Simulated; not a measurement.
# AlH3F (doublet): B3LYP, BHLYP, wB97X-V over a scan of the distance Al1–H4 along a hydrogen transfer, cc-pVDZ, part 2 of 3

Gaussian basis; cc-pVDZ, all electrons in the functionals.

## Step 11: BHLYP, 1.475 Å

Contents of in.yaml:

```yaml
crystal:
  periodic: [false, false, false]
  atoms:
    - {symbol: Al, position_ang: [-1.238337, 0.000000, 0.000000]}
    - {symbol: H, position_ang: [-2.031261, 1.373384, 0.000000]}
    - {symbol: H, position_ang: [-2.031260, -1.373384, 0.000000]}
    - {symbol: H, position_ang: [0.236663, 0.000000, 0.000000]}
    - {symbol: F, position_ang: [1.961663, 0.000000, 0.000000]}
basis:
  gaussian: {orbitals: cc-pVDZ}
magnetization: {spin_polarized: true, initial_magnetization: 1}
hamiltonian: {xc: {name: BHLYP}}
```

Launch:

```bash
dft run in.yaml --threads 1 --pin off --events-out ev --progress --plain --max-ram 2393MiB
```

The program printed (excerpt; [...] marks lines left out):

```text
Functional definition: BHLYP
  name "BHLYP"
  cite "Becke, J. Chem. Phys. 98, 1372 (1993) doi:10.1063/1.464304"
  cite "Becke, Phys. Rev. A 38, 3098 (1988) doi:10.1103/PhysRevA.38.3098"
  cite "Lee, Yang & Parr, Phys. Rev. B 37, 785 (1988) doi:10.1103/PhysRevB.37.785"
[...]
437 factors; integrals over basis functions are off by at most 1.2e-3 eV
[...]
mean field -9357.98262177 eV, -343.8995182817 hartree, gradient 1.8e-5 eV, S^2 0.755335; 2 other end points of the search recorded, 0 dependent functions left out
reference -9357.98277016 eV, -343.8995237349 hartree; 13, 12 occupied and 34, 35 virtual orbitals, 437 factors
Total energy: -9357.98277016 eV, -343.8995237349 hartree
```

Wall time 2.4 s (1 thread of Arm Neoverse V1, shared host).

From the report: ⟨S²⟩ of the determinant 0.755 (pure doublet: 0.75).

## Step 12: BHLYP, 1.586 Å

Contents of in.yaml:

```yaml
crystal:
  periodic: [false, false, false]
  atoms:
    - {symbol: Al, position_ang: [-1.240617, 0.000000, 0.000000]}
    - {symbol: H, position_ang: [-2.033540, 1.373384, 0.000000]}
    - {symbol: H, position_ang: [-2.033540, -1.373384, 0.000000]}
    - {symbol: H, position_ang: [0.345231, 0.000000, 0.000000]}
    - {symbol: F, position_ang: [1.959383, 0.000000, 0.000000]}
basis:
  gaussian: {orbitals: cc-pVDZ}
magnetization: {spin_polarized: true, initial_magnetization: 1}
hamiltonian: {xc: {name: BHLYP}}
```

The command is unchanged.

The program printed (excerpt; [...] marks lines left out):

```text
Functional definition: BHLYP
  name "BHLYP"
  cite "Becke, J. Chem. Phys. 98, 1372 (1993) doi:10.1063/1.464304"
  cite "Becke, Phys. Rev. A 38, 3098 (1988) doi:10.1103/PhysRevA.38.3098"
  cite "Lee, Yang & Parr, Phys. Rev. B 37, 785 (1988) doi:10.1103/PhysRevB.37.785"
[...]
437 factors; integrals over basis functions are off by at most 1.2e-3 eV
[...]
mean field -9358.14733251 eV, -343.9055712895 hartree, gradient 3.9e-5 eV, S^2 0.758380; 2 other end points of the search recorded, 0 dependent functions left out
reference -9358.14748079 eV, -343.9055767388 hartree; 13, 12 occupied and 34, 35 virtual orbitals, 437 factors
Total energy: -9358.14748079 eV, -343.9055767388 hartree
```

Wall time 2.2 s (1 thread of Arm Neoverse V1, shared host).

From the report: ⟨S²⟩ of the determinant 0.758 (pure doublet: 0.75).

## Step 13: BHLYP, 1.688 Å

Contents of in.yaml:

```yaml
crystal:
  periodic: [false, false, false]
  atoms:
    - {symbol: Al, position_ang: [-1.242718, 0.000000, 0.000000]}
    - {symbol: H, position_ang: [-2.035642, 1.373384, 0.000000]}
    - {symbol: H, position_ang: [-2.035642, -1.373384, 0.000000]}
    - {symbol: H, position_ang: [0.445282, 0.000000, 0.000000]}
    - {symbol: F, position_ang: [1.957282, 0.000000, 0.000000]}
basis:
  gaussian: {orbitals: cc-pVDZ}
magnetization: {spin_polarized: true, initial_magnetization: 1}
hamiltonian: {xc: {name: BHLYP}}
```

Same command.

The program printed (excerpt; [...] marks lines left out):

```text
Functional definition: BHLYP
  name "BHLYP"
  cite "Becke, J. Chem. Phys. 98, 1372 (1993) doi:10.1063/1.464304"
  cite "Becke, Phys. Rev. A 38, 3098 (1988) doi:10.1103/PhysRevA.38.3098"
  cite "Lee, Yang & Parr, Phys. Rev. B 37, 785 (1988) doi:10.1103/PhysRevB.37.785"
[...]
437 factors; integrals over basis functions are off by at most 1.3e-3 eV
[...]
mean field -9358.20641036 eV, -343.9077423607 hartree, gradient 2.4e-5 eV, S^2 0.762807; 2 other end points of the search recorded, 0 dependent functions left out
reference -9358.20655817 eV, -343.9077477925 hartree; 13, 12 occupied and 34, 35 virtual orbitals, 437 factors
Total energy: -9358.20655817 eV, -343.9077477925 hartree
```

Wall time 2 s (1 thread of Arm Neoverse V1, shared host).

From the report: ⟨S²⟩ of the determinant 0.763 (pure doublet: 0.75).

From 1.586 Å: -1.4 kcal/mol.

## Step 14: BHLYP, 1.790 Å

Contents of in.yaml:

```yaml
crystal:
  periodic: [false, false, false]
  atoms:
    - {symbol: Al, position_ang: [-1.244816, 0.000000, 0.000000]}
    - {symbol: H, position_ang: [-2.037740, 1.373384, 0.000000]}
    - {symbol: H, position_ang: [-2.037740, -1.373384, 0.000000]}
    - {symbol: H, position_ang: [0.545184, 0.000000, 0.000000]}
    - {symbol: F, position_ang: [1.955184, 0.000000, 0.000000]}
basis:
  gaussian: {orbitals: cc-pVDZ}
magnetization: {spin_polarized: true, initial_magnetization: 1}
hamiltonian: {xc: {name: BHLYP}}
```

The command is unchanged.

The program printed (excerpt; [...] marks lines left out):

```text
Functional definition: BHLYP
  name "BHLYP"
  cite "Becke, J. Chem. Phys. 98, 1372 (1993) doi:10.1063/1.464304"
  cite "Becke, Phys. Rev. A 38, 3098 (1988) doi:10.1103/PhysRevA.38.3098"
  cite "Lee, Yang & Parr, Phys. Rev. B 37, 785 (1988) doi:10.1103/PhysRevB.37.785"
[...]
436 factors; integrals over basis functions are off by at most 1.3e-3 eV
[...]
mean field -9358.26541549 eV, -343.9099107593 hartree, gradient 3.3e-5 eV, S^2 0.767473; 0 other end points of the search recorded, 0 dependent functions left out
reference -9358.26556260 eV, -343.9099161653 hartree; 13, 12 occupied and 34, 35 virtual orbitals, 436 factors
Total energy: -9358.26556260 eV, -343.9099161653 hartree
```

It took 1.5 s on 1 thread of Arm Neoverse V1, shared host.

From the report: ⟨S²⟩ of the determinant 0.767 (pure doublet: 0.75).

From 1.586 Å: -2.7 kcal/mol.

## Step 15: BHLYP, 1.892 Å

Contents of in.yaml:

```yaml
crystal:
  periodic: [false, false, false]
  atoms:
    - {symbol: Al, position_ang: [-1.246914, 0.000000, 0.000000]}
    - {symbol: H, position_ang: [-2.039838, 1.373384, 0.000000]}
    - {symbol: H, position_ang: [-2.039838, -1.373384, 0.000000]}
    - {symbol: H, position_ang: [0.645086, 0.000000, 0.000000]}
    - {symbol: F, position_ang: [1.953086, 0.000000, 0.000000]}
basis:
  gaussian: {orbitals: cc-pVDZ}
magnetization: {spin_polarized: true, initial_magnetization: 1}
hamiltonian: {xc: {name: BHLYP}}
```

The command is unchanged.

The program printed (excerpt; [...] marks lines left out):

```text
Functional definition: BHLYP
  name "BHLYP"
  cite "Becke, J. Chem. Phys. 98, 1372 (1993) doi:10.1063/1.464304"
  cite "Becke, Phys. Rev. A 38, 3098 (1988) doi:10.1103/PhysRevA.38.3098"
  cite "Lee, Yang & Parr, Phys. Rev. B 37, 785 (1988) doi:10.1103/PhysRevB.37.785"
[...]
436 factors; integrals over basis functions are off by at most 1.3e-3 eV
[...]
mean field -9358.40901658 eV, -343.9151880019 hartree, gradient 2.7e-5 eV, S^2 0.767897; 0 other end points of the search recorded, 0 dependent functions left out
reference -9358.40916313 eV, -343.9151933873 hartree; 13, 12 occupied and 34, 35 virtual orbitals, 436 factors
Total energy: -9358.40916313 eV, -343.9151933873 hartree
```

Run time: 1.9 s. Hardware: 1 thread of Arm Neoverse V1, shared host.

From the report: ⟨S²⟩ of the determinant 0.768 (pure doublet: 0.75).

From 1.586 Å: -6.0 kcal/mol.

## Step 16: BHLYP, 1.994 Å

Contents of in.yaml:

```yaml
crystal:
  periodic: [false, false, false]
  atoms:
    - {symbol: Al, position_ang: [-1.249012, 0.000000, 0.000000]}
    - {symbol: H, position_ang: [-2.041936, 1.373384, 0.000000]}
    - {symbol: H, position_ang: [-2.041936, -1.373384, 0.000000]}
    - {symbol: H, position_ang: [0.744988, 0.000000, 0.000000]}
    - {symbol: F, position_ang: [1.950988, 0.000000, 0.000000]}
basis:
  gaussian: {orbitals: cc-pVDZ}
magnetization: {spin_polarized: true, initial_magnetization: 1}
hamiltonian: {xc: {name: BHLYP}}
```

The command is unchanged.

The program printed (excerpt; [...] marks lines left out):

```text
Functional definition: BHLYP
  name "BHLYP"
  cite "Becke, J. Chem. Phys. 98, 1372 (1993) doi:10.1063/1.464304"
  cite "Becke, Phys. Rev. A 38, 3098 (1988) doi:10.1103/PhysRevA.38.3098"
  cite "Lee, Yang & Parr, Phys. Rev. B 37, 785 (1988) doi:10.1103/PhysRevB.37.785"
[...]
435 factors; integrals over basis functions are off by at most 1.7e-3 eV
[...]
mean field -9358.69039629 eV, -343.9255285154 hartree, gradient 3.3e-5 eV, S^2 0.762256; 0 other end points of the search recorded, 0 dependent functions left out
reference -9358.69054280 eV, -343.9255338997 hartree; 13, 12 occupied and 34, 35 virtual orbitals, 435 factors
Total energy: -9358.69054280 eV, -343.9255338997 hartree
```

It took 1.4 s on 1 thread of Arm Neoverse V1, shared host.

From the report: ⟨S²⟩ of the determinant 0.762 (pure doublet: 0.75).

From 1.586 Å: -12.5 kcal/mol.

## Step 17: BHLYP, 2.096 Å

Contents of in.yaml:

```yaml
crystal:
  periodic: [false, false, false]
  atoms:
    - {symbol: Al, position_ang: [-1.251110, 0.000000, 0.000000]}
    - {symbol: H, position_ang: [-2.044034, 1.373384, 0.000000]}
    - {symbol: H, position_ang: [-2.044034, -1.373384, 0.000000]}
    - {symbol: H, position_ang: [0.844890, 0.000000, 0.000000]}
    - {symbol: F, position_ang: [1.948890, 0.000000, 0.000000]}
basis:
  gaussian: {orbitals: cc-pVDZ}
magnetization: {spin_polarized: true, initial_magnetization: 1}
hamiltonian: {xc: {name: BHLYP}}
```

The command is unchanged.

The program printed (excerpt; [...] marks lines left out):

```text
Functional definition: BHLYP
  name "BHLYP"
  cite "Becke, J. Chem. Phys. 98, 1372 (1993) doi:10.1063/1.464304"
  cite "Becke, Phys. Rev. A 38, 3098 (1988) doi:10.1103/PhysRevA.38.3098"
  cite "Lee, Yang & Parr, Phys. Rev. B 37, 785 (1988) doi:10.1103/PhysRevB.37.785"
[...]
437 factors; integrals over basis functions are off by at most 2.0e-3 eV
[...]
mean field -9359.07926582 eV, -343.9398192073 hartree, gradient 3.5e-5 eV, S^2 0.756599; 0 other end points of the search recorded, 0 dependent functions left out
reference -9359.07941290 eV, -343.9398246124 hartree; 13, 12 occupied and 34, 35 virtual orbitals, 437 factors
Total energy: -9359.07941290 eV, -343.9398246124 hartree
```

It took 1.4 s on 1 thread of Arm Neoverse V1, shared host.

From the report: ⟨S²⟩ of the determinant 0.757 (pure doublet: 0.75).

From 1.586 Å: -21.5 kcal/mol.

## Step 18: BHLYP, 2.198 Å

Contents of in.yaml:

```yaml
crystal:
  periodic: [false, false, false]
  atoms:
    - {symbol: Al, position_ang: [-1.253208, 0.000000, 0.000000]}
    - {symbol: H, position_ang: [-2.046132, 1.373384, 0.000000]}
    - {symbol: H, position_ang: [-2.046132, -1.373384, 0.000000]}
    - {symbol: H, position_ang: [0.944792, 0.000000, 0.000000]}
    - {symbol: F, position_ang: [1.946792, 0.000000, 0.000000]}
basis:
  gaussian: {orbitals: cc-pVDZ}
magnetization: {spin_polarized: true, initial_magnetization: 1}
hamiltonian: {xc: {name: BHLYP}}
```

The command is unchanged.

The program printed (excerpt; [...] marks lines left out):

```text
Functional definition: BHLYP
  name "BHLYP"
  cite "Becke, J. Chem. Phys. 98, 1372 (1993) doi:10.1063/1.464304"
  cite "Becke, Phys. Rev. A 38, 3098 (1988) doi:10.1103/PhysRevA.38.3098"
  cite "Lee, Yang & Parr, Phys. Rev. B 37, 785 (1988) doi:10.1103/PhysRevB.37.785"
[...]
437 factors; integrals over basis functions are off by at most 1.9e-3 eV
[...]
mean field -9359.44481173 eV, -343.9532527714 hartree, gradient 7.2e-5 eV, S^2 0.754011; 0 other end points of the search recorded, 0 dependent functions left out
reference -9359.44495966 eV, -343.9532582077 hartree; 13, 12 occupied and 34, 35 virtual orbitals, 437 factors
Total energy: -9359.44495966 eV, -343.9532582077 hartree
```

Wall time 1.4 s (1 thread of Arm Neoverse V1, shared host).

From the report: ⟨S²⟩ of the determinant 0.754 (pure doublet: 0.75).

From 1.586 Å: -29.9 kcal/mol.

## Step 19: BHLYP, 2.300 Å

Contents of in.yaml:

```yaml
crystal:
  periodic: [false, false, false]
  atoms:
    - {symbol: Al, position_ang: [-1.255306, 0.000000, 0.000000]}
    - {symbol: H, position_ang: [-2.048230, 1.373384, 0.000000]}
    - {symbol: H, position_ang: [-2.048230, -1.373384, 0.000000]}
    - {symbol: H, position_ang: [1.044694, 0.000000, 0.000000]}
    - {symbol: F, position_ang: [1.944694, 0.000000, 0.000000]}
basis:
  gaussian: {orbitals: cc-pVDZ}
magnetization: {spin_polarized: true, initial_magnetization: 1}
hamiltonian: {xc: {name: BHLYP}}
```

The command is unchanged.

The program printed (excerpt; [...] marks lines left out):

```text
Functional definition: BHLYP
  name "BHLYP"
  cite "Becke, J. Chem. Phys. 98, 1372 (1993) doi:10.1063/1.464304"
  cite "Becke, Phys. Rev. A 38, 3098 (1988) doi:10.1103/PhysRevA.38.3098"
  cite "Lee, Yang & Parr, Phys. Rev. B 37, 785 (1988) doi:10.1103/PhysRevB.37.785"
[...]
437 factors; integrals over basis functions are off by at most 1.3e-3 eV
[...]
mean field -9359.54601505 eV, -343.9569719250 hartree, gradient 6.9e-5 eV, S^2 0.753175; 0 other end points of the search recorded, 0 dependent functions left out
reference -9359.54616385 eV, -343.9569773931 hartree; 13, 12 occupied and 34, 35 virtual orbitals, 437 factors
Total energy: -9359.54616385 eV, -343.9569773931 hartree
```

Run time: 1.5 s. Hardware: 1 thread of Arm Neoverse V1, shared host.

From the report: ⟨S²⟩ of the determinant 0.753 (pure doublet: 0.75).

From 1.586 Å: -32.3 kcal/mol.

## Step 20: wB97X-V, 1.475 Å

Contents of in.yaml:

```yaml
crystal:
  periodic: [false, false, false]
  atoms:
    - {symbol: Al, position_ang: [-1.238337, 0.000000, 0.000000]}
    - {symbol: H, position_ang: [-2.031261, 1.373384, 0.000000]}
    - {symbol: H, position_ang: [-2.031260, -1.373384, 0.000000]}
    - {symbol: H, position_ang: [0.236663, 0.000000, 0.000000]}
    - {symbol: F, position_ang: [1.961663, 0.000000, 0.000000]}
basis:
  gaussian: {orbitals: cc-pVDZ}
magnetization: {spin_polarized: true, initial_magnetization: 1}
hamiltonian: {xc: {name: wB97X-V}}
```

Launched as before.

The program printed (excerpt; [...] marks lines left out):

```text
Functional definition: wB97X-V
  name "wB97X-V"
  cite "Mardirossian & Head-Gordon, Phys. Chem. Chem. Phys. 16, 9904 (2014) doi:10.1039/C3CP54374A"
  cite "Becke, J. Chem. Phys. 107, 8554 (1997) doi:10.1063/1.475007"
  cite "Vydrov & Van Voorhis, J. Chem. Phys. 133, 244103 (2010) doi:10.1063/1.3521275"
[...]
      + integral(e_c_pw_opposite_spin*poly(b97_u_opposite, cos0, cos1)) + vv10(b, c)
437 factors; integrals over basis functions are off by at most 1.2e-3 eV
148 factors; integrals over basis functions are off by at most 2.7e-5 eV
[...]
mean field -9356.64701331 eV, -343.8504355762 hartree, gradient 2.7e-5 eV, S^2 0.754161; 1 other end points of the search recorded, 0 dependent functions left out
reference -9356.64701154 eV, -343.8504355111 hartree; 13, 12 occupied and 34, 35 virtual orbitals, 437 factors
Total energy: -9356.64701154 eV, -343.8504355111 hartree
```

Run time: 6 s. Hardware: 1 thread of Arm Neoverse V1, shared host.

From the report: ⟨S²⟩ of the determinant 0.754 (pure doublet: 0.75).

(Continued in part 3 of 3.)
